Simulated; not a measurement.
# SiNH₂ (quartet): from Hartree-Fock to the top rungs, cc-pVDZ, part 2 of 2

Gaussian basis; cc-pVDZ, core rule «outside noble gas», up to 6 orbitals frozen. The steps go on from the part before.

**8. CCSDT(Q) on UHF**

Contents of in.yaml:

```yaml
crystal:
  periodic: [false, false, false]
  atoms:
    - {symbol: Si, position_ang: [0.000000, 0.000000, 0.651167]}
    - {symbol: N, position_ang: [0.000000, 0.000000, -1.074836]}
    - {symbol: H, position_ang: [0.000000, -0.852806, -1.603987]}
    - {symbol: H, position_ang: [0.000000, 0.852806, -1.603987]}
basis:
  gaussian: {orbitals: cc-pVDZ}
magnetization: {spin_polarized: true, initial_magnetization: 3}
correlation: {method: ccsdt_q, electrons: outside_noble_gas}
```

Started as:

```
$ dft run in.yaml --threads 1 --pin off --events-out ev --progress --plain --max-ram 2393MiB
```

Standard output (excerpt; [...] marks lines left out):

```text
Functional definition: HF
  name "HF"
  cite "Fock, Z. Phys. 61, 126 (1930) doi:10.1007/BF01340294"
  parent pbe
[...]
801 factors; integrals over basis functions are off by at most 2.0e-7 eV
[...]
mean field -9372.30982524 eV, -344.4260332977 hartree, gradient 2.1e-6 eV, S^2 3.753935; 3 other end points of the search recorded, 0 dependent functions left out
determinant -9372.30982524 eV, -344.4260332977 hartree, with singles and doubles -9378.60710274 eV, -344.6574539775 hartree
determinant -9371.20441071 eV, -344.3854100631 hartree, with singles and doubles -9377.36514138 eV, -344.6118127393 hartree
6 core orbitals not correlated: weight in the atoms' cores, before any rotation towards them, 1.000 or more for the frozen orbitals, at most 0.000 for the correlated occupied ones
reference -9372.30982524 eV, -344.4260332977 hartree; 7, 4 occupied and 29, 32 virtual orbitals, 801 factors
second order -5.76578913 eV of doubles, -0.00000000 eV of singles
cycle   1  -6.07417988 eV  change   -3.1e-1 eV  update   6.6e-2
[...]
cycle  17  -6.47138041 eV  change    9.2e-7 eV  update   1.3e-6
perturbative correction -0.01487086 eV, -0.0005464940 hartree
Total energy: -9378.79607651 eV, -344.6643986353 hartree
```

Wall time 13 s (1 thread of Arm Neoverse V2, shared host); peak memory 0.27 GiB.

From the report: ⟨S²⟩ of the determinant 3.754 (pure quartet: 3.75); correlation -6.4863 eV; T1 0.018; largest double amplitude 0.05.

**9. CASSCF and MRCISD+Q, 11 electrons in 10 orbitals**

Changes to in.yaml since step 8:

```diff
@@ -9,3 +9,3 @@
   gaussian: {orbitals: cc-pVDZ}
-magnetization: {spin_polarized: true, initial_magnetization: 3}
-correlation: {method: ccsdt_q, electrons: outside_noble_gas}
+magnetization: {spin_polarized: false, initial_magnetization: 3}
+correlation: {method: fic_mrcisd_q, electrons: outside_noble_gas, active_space: {window: {electrons: 11, orbitals: 10}, shells: [{species: H, l: s, shell: 1}, {species: "N", l: s, shell: 2}, {species: "N", l: p, shell: 2}, {species: Si, l: s, shell: 3}, {species: Si, l: p, shell: 3}]}}
```

Launched as before.

Standard output (excerpt; [...] marks lines left out):

```text
Functional definition: HF
  name "HF"
  cite "Fock, Z. Phys. 61, 126 (1930) doi:10.1007/BF01340294"
  parent pbe
[...]
801 factors; integrals over basis functions are off by at most 2.0e-7 eV
[...]
mean field -9372.27137270 eV, -344.4246201930 hartree, gradient 1.2e-6 eV, S^2 3.750000; 4 other end points of the search recorded, 0 dependent functions left out
reference -9372.27137270 eV, -344.4246201930 hartree; 13, 10 occupied and 29, 32 virtual orbitals, 801 factors
state -9374.21618067 eV, -344.4960905677 hartree
contracted CI cycle   1: correlation 0.00000000 eV, 0.0000000000 hartree, residual 1.95e1 eV
contracted CI cycle   2: correlation -4.08990406 eV, -0.1503012018 hartree, residual 4.06e0 eV
contracted CI cycle   3: correlation -4.27697567 eV, -0.1571759568 hartree, residual 9.71e-1 eV
contracted CI cycle   4: correlation -4.28848417 eV, -0.1575988862 hartree, residual 2.56e-1 eV
contracted CI cycle   5: correlation -4.28930981 eV, -0.1576292280 hartree, residual 6.69e-2 eV
contracted CI cycle   6: correlation -4.28936391 eV, -0.1576312164 hartree, residual 1.93e-2 eV
contracted CI cycle   7: correlation -4.28936819 eV, -0.1576313735 hartree, residual 4.81e-3 eV
contracted CI cycle   8: correlation -4.28936846 eV, -0.1576313833 hartree, residual 1.17e-3 eV
state -9374.21618067 eV, -344.4960905677 hartree; corrected -9378.76678079 eV, -344.6633220374 hartree
Total energy: -9378.76678079 eV, -344.6633220374 hartree
Checks for a lower state left out: starts, orbital_swaps
```

Wall time 6 s (1 thread of Arm Neoverse V2, shared host); peak memory 0.54 GiB.

From the report: 6,356 determinants; active occupations 1.99, 1.99, 1.98, 1.98, 1.00, 1.00, 1.00, 0.02, 0.02, 0.02.

**10. CASSCF and NEVPT4(SD), 11 electrons in 10 orbitals**

Contents of in.yaml:

```yaml
crystal:
  periodic: [false, false, false]
  atoms:
    - {symbol: Si, position_ang: [0.000000, 0.000000, 0.651167]}
    - {symbol: N, position_ang: [0.000000, 0.000000, -1.074836]}
    - {symbol: H, position_ang: [0.000000, -0.852806, -1.603987]}
    - {symbol: H, position_ang: [0.000000, 0.852806, -1.603987]}
basis:
  gaussian: {orbitals: cc-pVDZ}
magnetization: {spin_polarized: false, initial_magnetization: 3}
correlation: {method: fic_nevpt4_sd, electrons: outside_noble_gas, active_space: {window: {electrons: 11, orbitals: 10}, shells: [{species: H, l: s, shell: 1}, {species: "N", l: s, shell: 2}, {species: "N", l: p, shell: 2}, {species: Si, l: s, shell: 3}, {species: Si, l: p, shell: 3}]}}
```

The command is unchanged.

Standard output:

```text
Functional definition: HF
  name "HF"
  cite "Fock, Z. Phys. 61, 126 (1930) doi:10.1007/BF01340294"
  parent pbe
  exchange = exact_x
  correlation = 0
801 factors; integrals over basis functions are off by at most 2.0e-7 eV
mean field evaluation 1: about -9370.2844 eV, gradient 2.2e1 eV
mean field evaluation 2: about -9370.2869 eV, gradient 2.2e1 eV
mean field evaluation 4: about -9372.1752 eV, gradient 4.0e0 eV
mean field evaluation 8: about -9372.2714 eV, gradient 1.3e-4 eV
mean field evaluation 16: about -9370.8988 eV, gradient 2.0e-5 eV
mean field evaluation 32: about -9370.8988 eV, gradient 5.8e-5 eV
mean field -9372.27137270 eV, -344.4246201930 hartree, gradient 1.2e-6 eV, S^2 3.750000; 4 other end points of the search recorded, 0 dependent functions left out
reference -9372.27137270 eV, -344.4246201930 hartree; 13, 10 occupied and 29, 32 virtual orbitals, 801 factors
state -9374.21618067 eV, -344.4960905677 hartree
state -9374.21618067 eV, -344.4960905677 hartree; corrected -9378.67938187 eV, -344.6601101867 hartree
Total energy: -9378.67938187 eV, -344.6601101867 hartree
Checks for a lower state left out: starts, orbital_swaps
```

It took 5 s on 1 thread of Arm Neoverse V2, shared host; peak memory 0.54 GiB.

From the report: 6,356 determinants; active occupations 1.99, 1.99, 1.98, 1.98, 1.00, 1.00, 1.00, 0.02, 0.02, 0.02.

**11. CASSCF and NEVPT2, 11 electrons in 10 orbitals**

Contents of in.yaml:

```yaml
crystal:
  periodic: [false, false, false]
  atoms:
    - {symbol: Si, position_ang: [0.000000, 0.000000, 0.651167]}
    - {symbol: N, position_ang: [0.000000, 0.000000, -1.074836]}
    - {symbol: H, position_ang: [0.000000, -0.852806, -1.603987]}
    - {symbol: H, position_ang: [0.000000, 0.852806, -1.603987]}
basis:
  gaussian: {orbitals: cc-pVDZ}
magnetization: {spin_polarized: false, initial_magnetization: 3}
correlation: {method: sc_nevpt2, electrons: outside_noble_gas, active_space: {window: {electrons: 11, orbitals: 10}, shells: [{species: H, l: s, shell: 1}, {species: "N", l: s, shell: 2}, {species: "N", l: p, shell: 2}, {species: Si, l: s, shell: 3}, {species: Si, l: p, shell: 3}]}}
```

The command is unchanged.

Standard output:

```text
Functional definition: HF
  name "HF"
  cite "Fock, Z. Phys. 61, 126 (1930) doi:10.1007/BF01340294"
  parent pbe
  exchange = exact_x
  correlation = 0
801 factors; integrals over basis functions are off by at most 2.0e-7 eV
mean field evaluation 1: about -9370.2844 eV, gradient 2.2e1 eV
mean field evaluation 2: about -9370.2869 eV, gradient 2.2e1 eV
mean field evaluation 4: about -9372.1752 eV, gradient 4.0e0 eV
mean field evaluation 8: about -9372.2714 eV, gradient 1.3e-4 eV
mean field evaluation 16: about -9370.8988 eV, gradient 2.0e-5 eV
mean field evaluation 32: about -9370.8988 eV, gradient 5.8e-5 eV
mean field -9372.27137270 eV, -344.4246201930 hartree, gradient 1.2e-6 eV, S^2 3.750000; 4 other end points of the search recorded, 0 dependent functions left out
reference -9372.27137270 eV, -344.4246201930 hartree; 13, 10 occupied and 29, 32 virtual orbitals, 801 factors
state -9374.21618067 eV, -344.4960905677 hartree
state -9374.21618067 eV, -344.4960905677 hartree; corrected -9377.81679272 eV, -344.6284106201 hartree
Total energy: -9377.81679272 eV, -344.6284106201 hartree
Checks for a lower state left out: starts, orbital_swaps
```

Run time: 3.1 s. Hardware: 1 thread of Arm Neoverse V2, shared host.

From the report: 6,356 determinants; active occupations 1.99, 1.99, 1.98, 1.98, 1.00, 1.00, 1.00, 0.02, 0.02, 0.02.

**12. Natural occupations**

Natural occupations of the CASSCF valence state about the gap (report; correlated orbitals 3 to 10): 1.978, 1.978, 1.004, 1.001, 1.000, 0.020, 0.020, 0.018. The count of effectively unpaired electrons, Σ n²(2 − n)², is 3.01; a single determinant of this spin has 3.

**13. The ladder**

The yardstick is UCCSDT(Q), where the cluster series has nearly closed. Rows without a time are mean-field rows or come out of runs for another level: lower rungs of the coupled-cluster runs, CASSCF and MRCISD of the multireference runs, or the Hartree-Fock search.

Differences are taken before rounding.

```csv
method,energy from the lowest ROHF (meV),from UCCSDT(Q) (meV),time
ROHF,0.0,+6524.8,
UHF,-38.5,+6486.3,
RMP2,-5799.1,+725.7,
UMP2,-5804.2,+720.5,
CISD,-5966.4,+558.4,6 s
RCCSD,-6334.8,+190.0,
UCCSD,-6335.8,+189.0,
RCCSD(T),-6493.9,+30.9,1.3 s
UCCSD(T),-6494.1,+30.7,1.3 s
BCCD(T),-6492.8,+32.0,1.6 s
RCCSDT,-6509.6,+15.2,
UCCSDT,-6509.9,+14.9,
RCCSDT(Q),-6523.6,+1.2,15 s
UCCSDT(Q),-6524.8,0,13 s
CASSCF valence,-1944.9,+4579.9,
NEVPT2 valence,-5545.5,+979.3,3.1 s
NEVPT4(SD) valence,-6408.1,+116.7,5 s
MRCISD valence,-6234.3,+290.5,
MRCISD+Q valence,-6495.5,+29.3,6 s
```

Among the levels timed on like hardware and quicker than the yardstick, those that no quicker one beats, quickest first: UCCSD(T) (1.3 s, +30.7 meV); MRCISD+Q valence (6 s, +29.3 meV).

With the free atoms at the same levels and basis (separate runs), the atomisation energy is 7.392 eV at UCCSDT(Q), 7.380 eV at RCCSD(T), 7.378 eV at UCCSD(T), 5.203 eV at ROHF.

**14. Results**

This closing draws on all 2 parts.

| quantity | value |
| --- | --- |
| UCCSDT(Q) from the ROHF energy | -6.5248 eV |
| RMP2 from UCCSDT(Q) | +725.7 meV |
| UMP2 from UCCSDT(Q) | +720.5 meV |
| RCCSD from UCCSDT(Q) | +190.0 meV |
| RCCSD(T) from UCCSDT(Q) | +30.9 meV |
| UCCSD(T) from UCCSDT(Q) | +30.7 meV |
| RCCSDT(Q) from UCCSDT(Q) | +1.2 meV |
| NEVPT2 valence from UCCSDT(Q) | +979.3 meV |
| NEVPT4(SD) valence from UCCSDT(Q) | +116.7 meV |
| MRCISD+Q valence from UCCSDT(Q) | +29.3 meV |
| levels within 1 kcal/mol (43 meV) | RCCSD(T), UCCSD(T), BCCD(T), RCCSDT, UCCSDT, RCCSDT(Q), MRCISD+Q valence |
| T1 diagnostic | 0.021 |
| effectively unpaired electrons | 3.01 |

**Reading.** RCCSD(T) lands +30.9 meV from the yardstick (0.5 % of the correlation energy). One determinant dominates. Of the multireference levels listed MRCISD+Q valence comes nearest in total energy (+29.3 meV), which doesn't show that its space is the better one. These misses are within one basis, not against nature; the frozen cores of restricted and unrestricted runs differ, which can shift their rows.

With open shells the CI space here admits some higher excitations, so it is larger than plain CISD.

MRCISD+Q valence reaches 29.3 meV from the reference in 6 s, where UCCSDT(Q) took 13 s; the quickest level in the cost chart, UCCSD(T), takes 1.3 s and misses by 30.7 meV.
